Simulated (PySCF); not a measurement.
PySCF input file for H2O, SMILES O, CAM-B3LYP/def2-TZVPD. Coordinates come from a TPSSh-D3(BJ)/def2-TZVPD optimisation.

```python
import numpy as np
from pyscf import gto, scf, dft, lo
from pyscf.data import radii
from pyscf.prop.polarizability import rks as pol

mol = gto.M(
    atom='''
    O     0.00000000   -0.00000000   -0.11802383
    H     0.00000000   -0.76390389    0.47209533
    H     0.00000000    0.76390390    0.47209533
    ''',
    basis='def2-TZVPD',
    charge=0,
    spin=0,
    symmetry=True,
    max_memory=1600,
    verbose=4,
)
mf = dft.RKS(mol, xc='cam-b3lyp').density_fit(auxbasis='def2-universal-jkfit')
mf.grids.level = 3
mf.conv_tol = 1e-10
mf.max_cycle = 100
mf.kernel()
mf.analyze()

# [left out here: the lines that compute and print the populations, bond orders and multipoles]
```

Log of the run:

```
PySCF version 2.14.0

[INPUT] verbose = 4
[INPUT] num. atoms = 3
[INPUT] num. electrons = 10
[INPUT] charge = 0
[INPUT] spin (= nelec alpha-beta = 2S) = 0
[INPUT] symmetry True subgroup None
[INPUT] Mole.unit = angstrom
[INPUT] Symbol           X                Y                Z      unit          X                Y                Z       unit  Magmom
[INPUT]  1 O      0.000000000000   0.000000000000  -0.118023830000 AA    0.000000000000   0.000000000000  -0.223032714872 Bohr   0.0
[INPUT]  2 H      0.000000000000  -0.763903890000   0.472095330000 AA    0.000000000000  -1.443569137590   0.892130878386 Bohr   0.0
[INPUT]  3 H      0.000000000000   0.763903900000   0.472095330000 AA    0.000000000000   1.443569156487   0.892130878386 Bohr   0.0

nuclear repulsion = 9.1176269393008
point group symmetry = C2v
symmetry origin: [0.00000000e+00 1.88972611e-09 3.77945224e-09]
symmetry axis x: [-1. -0. -0.]
symmetry axis y: [0.00000000e+00 1.00000000e+00 7.74036744e-09]
symmetry axis z: [ 0.00000000e+00 -7.74036744e-09  1.00000000e+00]
num. orbitals of irrep A1 = 25
num. orbitals of irrep A2 = 6
num. orbitals of irrep B1 = 11
num. orbitals of irrep B2 = 16
number of shells = 24
number of NR pGTOs = 77
number of NR cGTOs = 58
basis = def2-TZVPD
ecp = {}


******** <class 'pyscf.df.df_jk.DFSymAdaptedRKS'> ********
method = DFSymAdaptedRKS
initial guess = minao
damping factor = 0
level_shift factor = 0
DIIS = <class 'pyscf.scf.diis.CDIIS'>
diis_start_cycle = 1
diis_space = 8
diis_damp = 0
SCF conv_tol = 1e-10
SCF conv_tol_grad = None
SCF max_cycles = 100
direct_scf = False
XC library pyscf.dft.libxc version 7.1.2
    S. Lehtola, C. Steigemann, M. J. T. Oliveira, and M. A. L. Marques,  SoftwareX 7, 1–5 (2018)
XC functionals = cam-b3lyp
    T. Yanai, D. P. Tew, and N. C. Handy,  Chem. Phys. Lett. 393, 51 (2004)
radial grids:
    Treutler-Ahlrichs [JCP 102, 346 (1995); DOI:10.1063/1.469408] (M4) radial grids

becke partition: Becke, JCP 88, 2547 (1988); DOI:10.1063/1.454033
pruning grids: <function nwchem_prune>
grids dens level: 3
symmetrized grids: True
atomic radii adjust function: <function treutler_atomic_radii_adjust>
small_rho_cutoff = 0
Freeze 0 electrons in irreps []
    10 free electrons in irreps A1 A2 B1 B2
Set gradient conv threshold to 1e-05
Initial guess from minao.
tot grids = 33704
******** <class 'pyscf.df.df.DF'> ********
auxbasis = def2-universal-jkfit
Create RSH-DF object <pyscf.df.df.DF object> for omega=0.33
******** <class 'pyscf.df.df.DF'> ********
auxbasis = auxmol.basis = def2-universal-jkfit
init E= -76.3170642995676
HOMO (B1) = -0.452888554363996  LUMO (A1) = -0.00672659124401775  gap/eV = 12.14069
cycle= 1 E= -76.3637358058944  delta_E= -0.0467  |g|= 0.646  |ddm|= 0.901
HOMO (B1) = -0.244815177231804  LUMO (A1) = 0.0324787646948366  gap/eV = 7.54555
cycle= 2 E= -76.3137278935101  delta_E= 0.05  |g|= 0.861  |ddm|= 0.631
HOMO (B1) = -0.397818822240348  LUMO (A1) = 0.0200602319169079  gap/eV = 11.37107
cycle= 3 E= -76.4385328358591  delta_E= -0.125  |g|= 0.0288  |ddm|= 0.337
HOMO (B1) = -0.391522362417793  LUMO (A1) = 0.0237397837376605  gap/eV = 11.29986
cycle= 4 E= -76.4386663443956  delta_E= -0.000134  |g|= 0.00427  |ddm|= 0.0147
HOMO (B1) = -0.392089090483173  LUMO (A1) = 0.0237493208840007  gap/eV = 11.31554
cycle= 5 E= -76.4386697068821  delta_E= -3.36e-06  |g|= 0.000836  |ddm|= 0.00325
HOMO (B1) = -0.39226812146486  LUMO (A1) = 0.023749671290588  gap/eV = 11.32042
cycle= 6 E= -76.438669865358  delta_E= -1.58e-07  |g|= 5.18e-05  |ddm|= 0.000854
HOMO (B1) = -0.392251923840458  LUMO (A1) = 0.0237500488332003  gap/eV = 11.31999
cycle= 7 E= -76.4386698663093  delta_E= -9.51e-10  |g|= 4.16e-06  |ddm|= 0.000101
HOMO (B1) = -0.392252474439121  LUMO (A1) = 0.0237497806577736  gap/eV = 11.32000
cycle= 8 E= -76.4386698663201  delta_E= -1.08e-11  |g|= 4.63e-07  |ddm|= 1.13e-05
HOMO (B1) = -0.39225255772212  LUMO (A1) = 0.0237497537088842  gap/eV = 11.32000
Extra cycle  E= -76.4386698663202  delta_E= -8.53e-14  |g|= 1.14e-07  |ddm|= 9.99e-07
converged SCF energy = -76.4386698663202
**** SCF Summaries ****
Total Energy =                         -76.438669866320197
Nuclear Repulsion Energy =               9.117626939300802
One-electron Energy =                 -122.905327460171264
Two-electron Energy =                   37.349030654550262
Two-electron Coulomb Energy =           46.646890800480271
DFT Exchange-Correlation Energy =       -9.297860145930008
HOMO-LUMO gap [eV] =                    11.319999481561311
Wave-function symmetry = A1
occupancy for each irrep:     A1   A2   B1   B2
                               3    0    1    1
**** MO energy ****
MO #1 (A1 #1), energy= -19.2096127886844 occ= 2
MO #2 (A1 #2), energy= -1.09759303105378 occ= 2
MO #3 (B2 #1), energy= -0.606473763624111 occ= 2
MO #4 (A1 #3), energy= -0.467156143071371 occ= 2
MO #5 (B1 #1), energy= -0.39225255772212 occ= 2
MO #6 (A1 #4), energy= 0.0237497537088842 occ= 0
MO #7 (B2 #2), energy= 0.0729902071746118 occ= 0
MO #8 (B1 #2), energy= 0.100928091584004 occ= 0
MO #9 (A1 #5), energy= 0.102545545211328 occ= 0
MO #10 (B2 #3), energy= 0.168123103700591 occ= 0
MO #11 (A1 #6), energy= 0.192623555709298 occ= 0
MO #12 (A2 #1), energy= 0.220146026513048 occ= 0
MO #13 (A1 #7), energy= 0.235182344476717 occ= 0
MO #14 (B1 #3), energy= 0.250250396046977 occ= 0
MO #15 (A1 #8), energy= 0.292937480236041 occ= 0
MO #16 (B2 #4), energy= 0.303897592622967 occ= 0
MO #17 (B2 #5), energy= 0.348979176009522 occ= 0
MO #18 (B2 #6), energy= 0.454293229899819 occ= 0
MO #19 (A1 #9), energy= 0.460380397289484 occ= 0
MO #20 (B1 #4), energy= 0.489196976937486 occ= 0
MO #21 (A1 #10), energy= 0.540287571837275 occ= 0
MO #22 (A2 #2), energy= 0.550871844050496 occ= 0
MO #23 (A1 #11), energy= 0.684157824146055 occ= 0
MO #24 (B2 #7), energy= 0.736891260609653 occ= 0
MO #25 (B1 #5), energy= 0.740954192386961 occ= 0
MO #26 (A1 #12), energy= 0.749613561400814 occ= 0
MO #27 (B2 #8), energy= 0.930126965492422 occ= 0
MO #28 (A1 #13), energy= 1.01311873441195 occ= 0
MO #29 (A2 #3), energy= 1.55800498224523 occ= 0
MO #30 (A1 #14), energy= 1.63490721256506 occ= 0
MO #31 (B1 #6), energy= 1.64997061236762 occ= 0
MO #32 (B2 #9), energy= 1.77038134085428 occ= 0
MO #33 (A1 #15), energy= 1.79804486899381 occ= 0
MO #34 (B2 #10), energy= 1.89541861339432 occ= 0
MO #35 (B1 #7), energy= 2.14932970948715 occ= 0
MO #36 (A2 #4), energy= 2.21090495334349 occ= 0
MO #37 (A1 #16), energy= 2.33277347131168 occ= 0
MO #38 (A1 #17), energy= 2.55139559607981 occ= 0
MO #39 (B2 #11), energy= 2.59579836914172 occ= 0
MO #40 (A1 #18), energy= 2.7828218959726 occ= 0
MO #41 (B2 #12), energy= 2.83736392845565 occ= 0
MO #42 (B1 #8), energy= 2.85760991739909 occ= 0
MO #43 (A1 #19), energy= 3.14014070251484 occ= 0
MO #44 (A1 #20), energy= 3.82597323923495 occ= 0
MO #45 (B2 #13), energy= 4.03861098545604 occ= 0
MO #46 (B1 #9), energy= 5.16770818502722 occ= 0
MO #47 (A1 #21), energy= 5.30789219256654 occ= 0
MO #48 (B1 #10), energy= 5.4736903385263 occ= 0
MO #49 (A2 #5), energy= 5.52318388697784 occ= 0
MO #50 (B2 #14), energy= 5.54671519138696 occ= 0
MO #51 (B2 #15), energy= 6.11271156412255 occ= 0
MO #52 (A1 #22), energy= 6.34398869949362 occ= 0
MO #53 (B1 #11), energy= 6.5077162613019 occ= 0
MO #54 (A2 #6), energy= 6.56761725362212 occ= 0
MO #55 (A1 #23), energy= 6.58039851339874 occ= 0
MO #56 (A1 #24), energy= 6.99978192842615 occ= 0
MO #57 (B2 #16), energy= 7.11733519248427 occ= 0
MO #58 (A1 #25), energy= 43.6725041941665 occ= 0
 ** Mulliken pop on meta-lowdin orthogonal AOs  **
 ** Mulliken pop  **
pop of  0 O 1s            1.99995
pop of  0 O 2s            1.64436
pop of  0 O 3s            0.00413
pop of  0 O 4s            0.00112
pop of  0 O 5s            0.00020
pop of  0 O 6s            0.00001
pop of  0 O 2px           1.97901
pop of  0 O 2py           1.34631
pop of  0 O 2pz           1.67499
pop of  0 O 3px           0.00623
pop of  0 O 3py           0.00632
pop of  0 O 3pz           0.00199
pop of  0 O 4px           0.00001
pop of  0 O 4py           0.00019
pop of  0 O 4pz           0.00045
pop of  0 O 5px           0.00058
pop of  0 O 5py           0.00000
pop of  0 O 5pz           0.00045
pop of  0 O 3dxy          0.00000
pop of  0 O 3dyz          0.00568
pop of  0 O 3dz^2         0.00380
pop of  0 O 3dxz          0.00339
pop of  0 O 3dx2-y2       0.00189
pop of  0 O 4dxy          0.00000
pop of  0 O 4dyz          0.00007
pop of  0 O 4dz^2         0.00088
pop of  0 O 4dxz          0.00083
pop of  0 O 4dx2-y2       0.00008
pop of  0 O 5dxy          0.00000
pop of  0 O 5dyz          0.00024
pop of  0 O 5dz^2         0.00014
pop of  0 O 5dxz          0.00017
pop of  0 O 5dx2-y2       0.00019
pop of  0 O 4f-3          0.00021
pop of  0 O 4f-2          0.00000
pop of  0 O 4f-1          0.00003
pop of  0 O 4f+0          0.00008
pop of  0 O 4f+1          0.00002
pop of  0 O 4f+2          0.00074
pop of  0 O 4f+3          0.00015
pop of  1 H 1s            0.63567
pop of  1 H 2s            0.00712
pop of  1 H 3s            0.00554
pop of  1 H 2px           0.00435
pop of  1 H 2py           0.00127
pop of  1 H 2pz           0.00182
pop of  1 H 3px           0.00045
pop of  1 H 3py           0.00090
pop of  1 H 3pz           0.00043
pop of  2 H 1s            0.63567
pop of  2 H 2s            0.00712
pop of  2 H 3s            0.00554
pop of  2 H 2px           0.00435
pop of  2 H 2py           0.00127
pop of  2 H 2pz           0.00182
pop of  2 H 3px           0.00045
pop of  2 H 3py           0.00090
pop of  2 H 3pz           0.00043
 [note: PySCF takes these on meta-Lowdin orbitals]
 ** Mulliken atomic charges  **
charge of    0O =     -0.68490
charge of    1H =      0.34245
charge of    2H =      0.34245
Dipole moment(X, Y, Z, Debye):  0.00000,  0.00000,  1.89912
Mulliken charges [-0.6215  0.3108  0.3108] spin [0. 0. 0.]
lowdin charges [-0.0661  0.0331  0.0331] spin [0. 0. 0.]
meta_lowdin charges [-0.6849  0.3425  0.3425] spin [0. 0. 0.]
IAO charges [-0.7326  0.3663  0.3663] spin [0. 0. 0.]
bond order O1-H2: Mayer 0.927, Wiberg (Lowdin) 1.324
bond order O1-H3: Mayer 0.927, Wiberg (Lowdin) 1.324
bond order H2-H3: Mayer 0.014, Wiberg (Lowdin) 0.137
dipole / D [0.     0.     1.8991] traceless quadrupole (Buckingham) / D A [[-2.4345  0.      0.    ]
 [ 0.      2.7286  0.    ]
 [ 0.      0.     -0.2941]]
ESP charges [-0.7099  0.355   0.355 ]
Isotropic polarizability 9.73626551896
Polarizability anisotropy 0.608638759126
```

The run converged.

Cost: around 2.2 core-seconds (rough).
